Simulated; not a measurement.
Input file for the program:

Input:
```yaml
crystal:
  lattice:
    - [-2.8793644134, 2.8793644134, 2.8793644134]
    - [2.8793644134, -2.8793644134, 2.8793644134]
    - [2.8793644134, 2.8793644134, -2.8793644134]
  atoms:
    - { symbol: Cs, position: [0.0, 0.0, 0.0] }
kpoints:
  mp_grid: { grid: [21, 21, 21] }
hamiltonian:
  xc: lda
  pseudopotentials: { paw: { folder: ./paw }, kind: paw }
scf:
  occupations: { method: fermi_dirac, width: 0.1 }
elastic: { mode: relaxed_ion, stencil: two_point, amplitude: 0.005, f_tol: 0.0005 }
```

Output (shortened):

```
Pseudopotential: Cs, paw, valence charge 9
Functional definition: SPW92
Crystal: 1 atoms, lattice volume = 95.488 Å³
Basis set: ecut = 420 eV, 1865 PW (Γ)
Bands: 9, of which v1, the nominal top of the filled ones, is band 5 counted from 1 (4 counted from 0)
Symmetry: 48 space group operations
Space group: Im-3m (ITA 229), of the structure as read, at distance tolerance 4.6e-5 Å
k-points: 286 of 9261
SCF iter   1: F=—  HF=-5505.011462 eV  |F-HF|=—  |Δ(HF+E_count)|=         —  Δρ=7.16e-3  dr2=3.06e-2  ethr=3.10e-3  ⟨swp⟩=5.8  Hψ=20144  notcnv=0
preconditioner: auto → Kerker (q_TF=auto, 1.841 Å⁻¹)
SCF iter   2: F=—  HF=-5505.003319 eV  |F-HF|=—  |Δ(HF+E_count)|=   8.14e-3  Δρ=3.99e-3  dr2=1.38e-2  ethr=3.40e-4  ⟨swp⟩=1.4  Hψ=4979  notcnv=0
SCF iter   3: F=—  HF=-5504.997202 eV  |F-HF|=—  |Δ(HF+E_count)|=   6.12e-3  Δρ=8.22e-4  dr2=5.84e-4  ethr=1.54e-4  ⟨swp⟩=2.8  Hψ=4145  notcnv=0
SCF iter   4: F=—  HF=-5504.997284 eV  |F-HF|=—  |Δ(HF+E_count)|=   8.20e-5  Δρ=1.94e-4  dr2=4.36e-5  ethr=6.49e-6  ⟨swp⟩=2.1  Hψ=3872  notcnv=0
SCF iter   5: F=—  HF=-5504.997270 eV  |F-HF|=—  |Δ(HF+E_count)|=   1.41e-5  Δρ=4.21e-5  dr2=2.31e-6  ethr=4.85e-7  ⟨swp⟩=2.9  Hψ=4498  notcnv=0
SCF iter   6: F=—  HF=-5504.997272 eV  |F-HF|=—  |Δ(HF+E_count)|=   2.39e-6  Δρ=1.07e-5  dr2=1.87e-7  ethr=2.56e-8  ⟨swp⟩=2.1  Hψ=3295  notcnv=0
SCF iter   7: F=—  HF=-5504.997272 eV  |F-HF|=—  |Δ(HF+E_count)|=   3.83e-7  Δρ=1.76e-6  dr2=3.18e-9  ethr=2.08e-9  ⟨swp⟩=1.8  Hψ=2883  notcnv=0
SCF iter   8: F=—  HF=-5504.997272 eV  |F-HF|=—  |Δ(HF+E_count)|=   5.48e-9  Δρ=4.38e-7  dr2=1.88e-10  ethr=3.53e-11  ⟨swp⟩=2.3  Hψ=3849  notcnv=0
SCF iter  10: F=-5504.997272 eV  HF=-5504.997272 eV  |F-HF|=5.46e-12  |Δ(HF+E_count)|=  5.46e-12  Δρ=9.08e-9  dr2=6.85e-14  ethr=1.00e-12  ⟨swp⟩=4.4  Hψ=7883  notcnv=0
SCF 1 converged in 10 iterations: F = -5504.997272 eV  dr2 = 6.85e-14
Crystal: 1 atoms, lattice volume = 95.011 Å³
Symmetry: 16 space group operations
k-points: 726 of 9261
iter 1 solved again at ethr=4.43e-7 eV; its pass at ethr=3.10e-3 eV (dr2=3.99e-5 eV) is discarded
SCF iter   1: F=—  HF=-5504.997232 eV  |F-HF|=—  |Δ(HF+E_count)|=         —  Δρ=2.69e-5  dr2=1.33e-6  ethr=4.43e-7  ⟨swp⟩=3.3  Hψ=59615  notcnv=0
preconditioner: auto → Kerker (q_TF=auto, 1.842 Å⁻¹)
SCF iter   2: F=—  HF=-5504.997232 eV  |F-HF|=—  |Δ(HF+E_count)|=   1.38e-7  Δρ=1.74e-5  dr2=6.42e-7  ethr=1.47e-8  ⟨swp⟩=1.3  Hψ=6934  notcnv=0
SCF iter   3: F=—  HF=-5504.997232 eV  |F-HF|=—  |Δ(HF+E_count)|=   1.98e-7  Δρ=3.89e-6  dr2=1.78e-8  ethr=7.13e-9  ⟨swp⟩=2.5  Hψ=9500  notcnv=0
SCF iter   4: F=—  HF=-5504.997232 eV  |F-HF|=—  |Δ(HF+E_count)|=   9.60e-9  Δρ=8.64e-7  dr2=1.19e-9  ethr=1.98e-10  ⟨swp⟩=2.5  Hψ=9738  notcnv=0
SCF iter   5: F=—  HF=-5504.997232 eV  |F-HF|=—  |Δ(HF+E_count)|=  4.48e-10  Δρ=2.52e-7  dr2=9.38e-11  ethr=1.32e-11  ⟨swp⟩=2.1  Hψ=9281  notcnv=0
SCF iter   6: F=—  HF=-5504.997232 eV  |F-HF|=—  |Δ(HF+E_count)|=  1.27e-10  Δρ=5.89e-8  dr2=5.52e-12  ethr=1.04e-12  ⟨swp⟩=1.7  Hψ=7076  notcnv=0
SCF iter   7: F=—  HF=-5504.997232 eV  |F-HF|=—  |Δ(HF+E_count)|=  7.28e-12  Δρ=1.14e-8  dr2=2.25e-13  ethr=6.13e-14 (applied; sched 1.00e-12)  ⟨swp⟩=2.6  Hψ=9339  notcnv=0
SCF iter   8: F=-5504.997232 eV  HF=-5504.997232 eV  |F-HF|=2.73e-12  |Δ(HF+E_count)|=  9.09e-13  Δρ=2.95e-9  dr2=2.16e-14  ethr=1.00e-12  ⟨swp⟩=4.0  Hψ=18952  notcnv=0
SCF 2 converged in 8 iterations: F = -5504.997232 eV  dr2 = 2.16e-14
Crystal: 1 atoms, lattice volume = 95.966 Å³
iter 1 solved again at ethr=1.07e-11 eV; its pass at ethr=3.10e-3 eV (dr2=9.65e-10 eV) is discarded
SCF iter   1: F=—  HF=-5504.997270 eV  |F-HF|=—  |Δ(HF+E_count)|=         —  Δρ=2.47e-6  dr2=7.14e-10  ethr=1.07e-11  ⟨swp⟩=3.1  Hψ=60260  notcnv=0
preconditioner: auto → Kerker (q_TF=auto, 1.839 Å⁻¹)
SCF iter   2: F=—  HF=-5504.997270 eV  |F-HF|=—  |Δ(HF+E_count)|=   1.17e-8  Δρ=1.27e-6  dr2=2.96e-10  ethr=7.94e-12  ⟨swp⟩=1.0  Hψ=6534  notcnv=0
SCF iter   3: F=—  HF=-5504.997270 eV  |F-HF|=—  |Δ(HF+E_count)|=   3.97e-9  Δρ=1.74e-7  dr2=1.53e-11  ethr=3.28e-12  ⟨swp⟩=2.5  Hψ=9715  notcnv=0
SCF iter   4: F=—  HF=-5504.997270 eV  |F-HF|=—  |Δ(HF+E_count)|=  5.73e-11  Δρ=3.72e-8  dr2=1.31e-12  ethr=1.70e-13 (applied; sched 1.00e-12)  ⟨swp⟩=2.0  Hψ=9221  notcnv=0
SCF iter   5: F=—  HF=-5504.997270 eV  |F-HF|=—  |Δ(HF+E_count)|=  6.37e-12  Δρ=1.19e-8  dr2=1.55e-13  ethr=1.46e-14 (applied; sched 1.00e-12)  ⟨swp⟩=2.4  Hψ=9143  notcnv=0
SCF iter   6: F=-5504.997270 eV  HF=-5504.997270 eV  |F-HF|=2.73e-12  |Δ(HF+E_count)|=    0.00e0  Δρ=2.42e-9  dr2=1.02e-14  ethr=1.00e-12  ⟨swp⟩=4.0  Hψ=18882  notcnv=0
SCF 3 converged in 6 iterations: F = -5504.997270 eV  dr2 = 1.02e-14
Crystal: 1 atoms, lattice volume = 95.488 Å³
Symmetry: 8 space group operations
k-points: 1331 of 9261
iter 1 solved again at ethr=2.73e-7 eV; its pass at ethr=3.10e-3 eV (dr2=2.46e-5 eV) is discarded
SCF iter   1: F=—  HF=-5504.997258 eV  |F-HF|=—  |Δ(HF+E_count)|=         —  Δρ=1.05e-5  dr2=2.49e-8  ethr=2.73e-7  ⟨swp⟩=3.3  Hψ=108887  notcnv=0
preconditioner: auto → Kerker (q_TF=auto, 1.841 Å⁻¹)
SCF iter   2: F=—  HF=-5504.997258 eV  |F-HF|=—  |Δ(HF+E_count)|=   2.45e-8  Δρ=5.57e-6  dr2=7.66e-9  ethr=2.76e-10  ⟨swp⟩=2.1  Hψ=17663  notcnv=0
SCF iter   3: F=—  HF=-5504.997258 eV  |F-HF|=—  |Δ(HF+E_count)|=   2.08e-8  Δρ=3.52e-7  dr2=1.20e-10  ethr=8.51e-11  ⟨swp⟩=2.4  Hψ=17539  notcnv=0
SCF iter   4: F=—  HF=-5504.997258 eV  |F-HF|=—  |Δ(HF+E_count)|=  2.71e-10  Δρ=8.75e-8  dr2=6.29e-12  ethr=1.34e-12  ⟨swp⟩=2.1  Hψ=15755  notcnv=0
SCF iter   5: F=—  HF=-5504.997258 eV  |F-HF|=—  |Δ(HF+E_count)|=  1.09e-11  Δρ=1.31e-8  dr2=2.14e-13  ethr=6.98e-14 (applied; sched 1.00e-12)  ⟨swp⟩=2.3  Hψ=15647  notcnv=0
SCF iter   6: F=-5504.997258 eV  HF=-5504.997258 eV  |F-HF|=0.00e0  |Δ(HF+E_count)|=  1.82e-12  Δρ=2.78e-9  dr2=1.98e-14  ethr=1.00e-12  ⟨swp⟩=4.0  Hψ=34718  notcnv=0
SCF 4 converged in 6 iterations: F = -5504.997258 eV  dr2 = 1.98e-14
Crystal: 1 atoms, lattice volume = 95.488 Å³
iter 1 solved again at ethr=2.53e-12 eV; its pass at ethr=3.10e-3 eV (dr2=2.28e-10 eV) is discarded
SCF iter   1: F=—  HF=-5504.997258 eV  |F-HF|=—  |Δ(HF+E_count)|=         —  Δρ=1.13e-6  dr2=1.71e-10  ethr=2.53e-12  ⟨swp⟩=3.3  Hψ=110854  notcnv=0
preconditioner: auto → Kerker (q_TF=auto, 1.841 Å⁻¹)
SCF iter   2: F=—  HF=-5504.997258 eV  |F-HF|=—  |Δ(HF+E_count)|=   2.70e-9  Δρ=5.80e-7  dr2=7.95e-11  ethr=1.90e-12  ⟨swp⟩=1.0  Hψ=11979  notcnv=0
SCF iter   3: F=—  HF=-5504.997258 eV  |F-HF|=—  |Δ(HF+E_count)|=  8.89e-10  Δρ=1.14e-7  dr2=4.93e-12  ethr=8.83e-13 (applied; sched 1.00e-12)  ⟨swp⟩=2.6  Hψ=17354  notcnv=0
SCF iter   4: F=—  HF=-5504.997258 eV  |F-HF|=—  |Δ(HF+E_count)|=  3.27e-11  Δρ=1.98e-8  dr2=3.97e-13  ethr=5.48e-14 (applied; sched 1.00e-12)  ⟨swp⟩=1.6  Hψ=14622  notcnv=0
SCF iter   5: F=-5504.997258 eV  HF=-5504.997258 eV  |F-HF|=9.09e-13  |Δ(HF+E_count)|=  3.64e-12  Δρ=4.87e-9  dr2=5.55e-14  ethr=1.00e-12  ⟨swp⟩=4.0  Hψ=35414  notcnv=0
SCF 5 converged in 5 iterations: F = -5504.997258 eV  dr2 = 5.55e-14
SCF converged after 10 iterations
Free energy (F): -5504.997272 eV
Harris-Foulkes:  -5504.997272 eV  (|F-HF|=5.46e-12)
Internal energy: -5504.956522 eV  (E = F + TS)
E sigma→0 (E₀):  -5504.976897 eV
Entropy (-TS):   -0.040751 eV (-40.751 meV/atom)
Fermi energy:    2.857400 eV
--- Per-component energies (eV) ---
  E_band       = -85.575748
  E_kinetic    = 143.198312
  E_local      = -355.210181  (includes V_loc(G=0)·N_el)
  E_nonlocal   = 25.133119
  E_hartree    = 123.550309
  E_xc         = -176.858067
  E_vxc        = -136.210759  (∫ρ·V_xc dr)
  E_paw        = -4896.495920  (= ΣΔE_a)
  E_vpaw       = -9.586850  (= ΣTr[D̂ρ^β])
  E_aug_tail   = -0.000004  (compensation charges beyond the density's cutoff)
  E_ewald      = -368.544649
  E_core_change = 0.270560  (= ΣΔE_core)
  E_smearing   = -0.040751  (= −TS)
  E_closure    = 0.000000  (closes the sum)
  Σ components = -5504.997272   (vs F -5504.997272, Δ=0.00e0)
  [band-id]    e_kinetic+e_local+e_nonlocal+2·e_hartree+e_vxc+e_vpaw+e_augmentation_tail = -85.575745   (vs E_band -85.575748, Δ=3.34e-6)
--- Forces (eV/Å), atoms counted from 1 ---
  atom   1  Cs     0.00000000     0.00000000     0.00000000
  max |Σ_I F_I| component: 0.0 eV/Å
--- Stress (GPa, compression-positive) ---
        0.006313       0.000000       0.000000
        0.000000       0.006313       0.000000
        0.000000       0.000000       0.006313
  P = ⅓ Tr σ = 0.0063 GPa (0.063 kbar)
--- Band table (eV; the first three rows and the last of 286) ---
  k-point 0: bands = ["-20.9358", "-7.5577", "-7.5577", "-7.5577", "0.9860", "5.4083", "5.4083", "5.4083", "6.4585"]
  k-point 1: bands = ["-20.9355", "-7.5638", "-7.5596", "-7.5577", "1.0171", "5.3745", "5.3867", "5.4391", "6.3896"]
  k-point 2: bands = ["-20.9344", "-7.5817", "-7.5651", "-7.5578", "1.1092", "5.2824", "5.3065", "5.5311", "6.2597"]
  k-point 285: bands = ["-20.9076", "-7.7391", "-7.7380", "-7.7380", "3.3647", "3.3686", "6.3080", "6.3225", "6.3225"]
--- Elastic constants: 2 strain directions × 2 members + reference (group order 48) ---
  dense FFT box of the reference and of every strained cell: 36×36×36
  strains applied: 11, 23; error gains: componentwise 1.00 (the most a stress slope's error grows in a printed constant), spectral 1.73 (1 for all six strains …
  C = ∂σ_k/∂η_j (tension-positive GPa; Voigt order 11 22 33 23 13 12):
         2.837      2.328      2.328      0.000      0.000      0.000
         2.328      2.837      2.328      0.000      0.000      0.000
         2.328      2.328      2.837      0.000      0.000      0.000
         0.000      0.000      0.000      1.943      0.000      0.000
         0.000      0.000      0.000      0.000      1.943      0.000
         0.000      0.000      0.000      0.000      0.000      1.943
  reference stress σ⁰ (GPa):     -0.006     -0.006     -0.006      0.000      0.000      0.000
  C* (energy form; C + prestress term) asymmetry max|C*_kj − C*_jk| = 4.441e-16 GPa — a small one proves nothing (zero by symmetry where the batch's group is …
  moduli (Voigt/Reuss/Hill, GPa): K = 2.50/2.50/2.50   G = 1.27/0.53/0.90   E = 2.41   ν = 0.339
  mechanically stable: yes (min eigenvalue of sym C = 0.51 GPa)
  where every solve meets its electron count the energy-path curvature estimates C_jj along a normal strain and C_jj − ¼(σ⁰_aa + σ⁰_bb) along a shear (ab), of …
  strain η (Voigt 11):  stress-route row diagonal C_11 = 2.84 GPa, energy-path curvature d²(F+E_count+ΔE)/dδ²/Ω₀ = 2.84 GPa
         δ    σ_11 (GPa)             F (eV)   n_scf  n_hpsi   n_pw
    -5.000e-3      -0.0207       -5504.9972322       8  145171   1894   relax 0 steps, max|allowed force component| 0.00e0 eV/Å
     5.000e-3       0.0076       -5504.9972702       6  128485   1906   relax 0 steps, max|allowed force component| 0.00e0 eV/Å
  strain η (Voigt 23):  stress-route row diagonal C_44 = 1.94 GPa, energy-path curvature d²(F+E_count+ΔE)/dδ²/Ω₀ = 1.95 GPa
         δ    σ_23 (GPa)             F (eV)   n_scf  n_hpsi   n_pw
    -5.000e-3      -0.0097       -5504.9972578       6  237211   1896   relax 0 steps, max|allowed force component| 0.00e0 eV/Å
     5.000e-3       0.0097       -5504.9972578       5  217223   1896   relax 0 steps, max|allowed force component| 0.00e0 eV/Å
```

Cost: about 6 core-minutes (a rough figure) on shared cores.

Symmetry was held in the LDA relaxation. The volume lies 13 % below the measured one (static lattice; 0 K; as given in Gábor I. Csonka, John P. Perdew, Adrienn Ruzsinszky et al., Physical Review B (2009), arXiv:0903.4037). As this level gives no gap, shear constants depend on the k-mesh and smearing (Fermi–Dirac, 0.1 eV here). Spin–orbit coupling is left out wherever it is not named.

Potentials: the earlier of the program's two PAW sets. The files were generated under PBE; for other functionals the program regenerates the frozen cores, and for LDA and PBEsol the local potential too.

The program is a plane-wave DFT code.
